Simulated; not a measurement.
# H₃O− (quintet): inputs that go wrong

3 inputs are run for H₃O− (quintet) as typed; the log has to tell whether the result can be used and what must change.

Computed with an electronic-structure code, Gaussian basis. Level: the settings change from run to run.

25 further runs of the same task are left out: 2 for a known fault of the program, 9 that didn't finish, 14 set aside as unsound or not needed.

### Step 1. The system

The geometry is a PBE0/def2-TZVPD stationary point (not a proven minimum) of the parent state, kept for this charge and spin.

4 atoms, charge -1, spin multiplicity 5.

Atoms are counted from 1 here; the program's logs count them from 0.

Bond lengths: O1–H2 0.994 Å, O1–H3 1.048 Å, O1–H4 1.048 Å. Angles: H2–O1–H3 107.0°, H2–O1–H4 107.0°, H3–O1–H4 115.0°.

As a file:

```xyz
4
charge -1, multiplicity 5
O     0.0539   -0.0023    0.0000
H    -0.2773    0.9344    0.0000
H    -0.2892   -0.4486    0.8837
H    -0.2892   -0.4486   -0.8837
```

### Step 2. Try 1

Contents of in.yaml:

```yaml
crystal:
  periodic: [false, false, false]
  atoms:
    - {symbol: O, position_ang: [0.053909, -0.002347, 0.000000]}
    - {symbol: H, position_ang: [-0.277338, 0.934360, 0.000002]}
    - {symbol: H, position_ang: [-0.289188, -0.448554, 0.883737]}
    - {symbol: H, position_ang: [-0.289189, -0.448551, -0.883738]}
basis:
  gaussian: {orbitals: 6-31G}
total_charge: -1
magnetization: {spin_polarized: false, initial_magnetization: 4}
correlation: {active_space: {ras: {orbitals: [3, 4, 7], electrons: 7, max_holes: 2, max_particles: 2}, fixed_orbitals: true}}
scf: {lower_state_search: full}
output: {forces: true}
```

Run with:

```bash
$ dft run in.yaml --threads 1 --pin off --events-out ev --progress --plain --max-ram 2393MiB
```

Output:

```text
Functional definition: HF
  name "HF"
  cite "Fock, Z. Phys. 61, 126 (1930) doi:10.1007/BF01340294"
  parent pbe
  exchange = exact_x
  correlation = 0
171 factors; integrals over basis functions are off by at most 2.7e-4 eV
mean field evaluation 1: about -2061.2233 eV, gradient 4.1e1 eV
mean field evaluation 2: about -2061.2437 eV, gradient 4.1e1 eV
mean field evaluation 4: about -2066.2550 eV, gradient 1.4e0 eV
mean field evaluation 8: about -2066.2630 eV, gradient 1.8e-3 eV
mean field evaluation 16: about -2027.8142 eV, gradient 3.8e1 eV
mean field evaluation 32: about -2066.2359 eV, gradient 4.6e-1 eV
mean field evaluation 64: about -2066.2630 eV, gradient 2.9e-6 eV
a density is far from that of the atoms, so the factors are made again for it
195 factors; integrals over basis functions are off by at most 8.3e-5 eV
mean field evaluation 96: about -2028.2921 eV, gradient 3.1e1 eV
mean field evaluation 128: about -2066.2355 eV, gradient 5.5e-1 eV
mean field evaluation 160: about -2066.2634 eV, gradient 1.7e-6 eV
mean field -2066.26337024 eV, -75.9337782928 hartree, gradient 5.0e-6 eV, S^2 6.000000; 6 other end points of the search recorded, 0 dependent functions left out
reference -2066.26337024 eV, -75.9337782928 hartree; 8, 4 occupied and 7, 11 virtual orbitals, 195 factors
Error: 7 electrons in 14 orbitals form no window around the highest filled level of the reference
```

Wall time 0.18 s (1 thread of Arm Neoverse V1, shared host).

What is wrong: The run stopped with an error. The electron count of the restricted space is wrong. Fix: count the correlated electrons again.

### Step 3. Try 2

Contents of in.yaml:

```yaml
crystal:
  periodic: [false, false, false]
  atoms:
    - {symbol: O, position_ang: [0.053909, -0.002347, 0.000000]}
    - {symbol: H, position_ang: [-0.277338, 0.934360, 0.000002]}
    - {symbol: H, position_ang: [-0.289188, -0.448554, 0.883737]}
    - {symbol: H, position_ang: [-0.289189, -0.448551, -0.883738]}
basis:
  gaussian: {orbitals: def2-SVP}
total_charge: -1
magnetization: {spin_polarized: false, initial_magnetization: 4}
correlation: {method: full_ci, electrons: outside_noble_gas}
output: {forces: true}
```

Launched as before.

Output:

```text
Error: YAML parse error: error: line 12 column 23: unknown variant `full_ci`, expected one of mp2, rpa, ccsd, ccsd_t, bccd, bccd_t, ccsdt, ccsdt_q, ccsdt_q_b, ccsdtq, fci, sc_nevpt2, fic_nevpt4_sd, fic_mrcisd_q, fic_mrcisd_q_relaxed
  --> <input>:12:23
   |
10 | total_charge: -1
11 | magnetization: {spin_polarized: false, initial_magnetization: 4}
12 | correlation: {method: full_ci, electrons: outside_noble_gas}
   |                       ^ unknown variant `full_ci`, expected one of mp2, rpa, ccsd, ccsd_t, bccd, bccd_t, ccsdt, ccsdt_q, ccsdt_q_b, ccsdtq, fci, sc_nevpt2, fic_nevpt4_sd, fic_mrcisd_q, fic_mrcisd_q_relaxed
13 | output: {forces: true}
   |
```

Run time: 0.03 s. Hardware: 1 thread of Arm Neoverse V1, shared host.

**Diagnosis.** The run was refused. The method's name isn't one that the program knows. Fix: name one from the list in the message.

### Step 4. Try 3

Contents of in.yaml:

```yaml
crystal:
  periodic: [false, false, false]
  atoms:
    - {symbol: O, position_ang: [0.101872, -0.004435, 0.000000]}
    - {symbol: H, position_ang: [-0.524086, 1.765660, 0.000004]}
    - {symbol: H, position_ang: [-0.546479, -0.847632, 1.669998]}
    - {symbol: H, position_ang: [-0.546480, -0.847627, -1.670000]}
basis:
  gaussian: {orbitals: def2-SVP, fitting: {mean_field: def2-universal-jkfit}}
total_charge: -1
magnetization: {spin_polarized: false, initial_magnetization: 4}
correlation: {method: bccd, electrons: all, diis_vectors: 2}
accuracy: high
scf: {omitted_lower_state_checks: [cluster_reference]}
```

Launched as before.

Output (excerpt; [...] marks lines left out):

```text
Functional definition: HF
  name "HF"
  cite "Fock, Z. Phys. 61, 126 (1930) doi:10.1007/BF01340294"
  parent pbe
[...]
131 factors; integrals over basis functions are off by at most 5.9e-1 eV
[...]
mean field -2072.85394159 eV, -76.1759773225 hartree, gradient 1.9e-8 eV, S^2 6.000000; 12 other end points of the search recorded, 0 dependent functions left out
reference -2072.85394159 eV, -76.1759773225 hartree; 8, 4 occupied and 21, 25 virtual orbitals, 131 factors
second order -4.59782285 eV of doubles, -0.22512067 eV of singles
cycle   1  -5.09575221 eV  change   -2.7e-1 eV  update   7.6e-2
[...]
cycle  59  -5.30250305 eV  change  -5.6e-11 eV  update   1.4e-9
Total energy: -2078.15644464 eV, -76.3708407154 hartree
Checks for a lower state left out: cluster_reference
```

Run time: 1.2 s. Hardware: 1 thread of Arm Neoverse V1, shared host.

**Diagnosis.** The run converged, which proves nothing about the input. The coordinates are scaled by the bohr-ångström factor. The shortest distance is 1.88 Å, against 0.99 Å in the geometry of step 1. Its energy belongs to another geometry. Fix: restore the coordinates in ångström.

### Step 5. Summary

```
try                  level                ended                                                   cause    time
  1             CISD/6-31G  stopped by an error     the electron count of the restricted space is wrong  0.18 s
  2     'full_ci'/def2-SVP              refused      the method's name isn't one that the program knows  0.03 s
  3  BCCD on ROHF/def2-SVP            converged  the coordinates are scaled by the bohr-ångström factor   1.2 s
```

1 stopped by an error, 1 refused, 1 converged. The input that converges on a wrong geometry or spin is the dangerous one: no error points at it, so geometry and ⟨S²⟩ have to be checked.
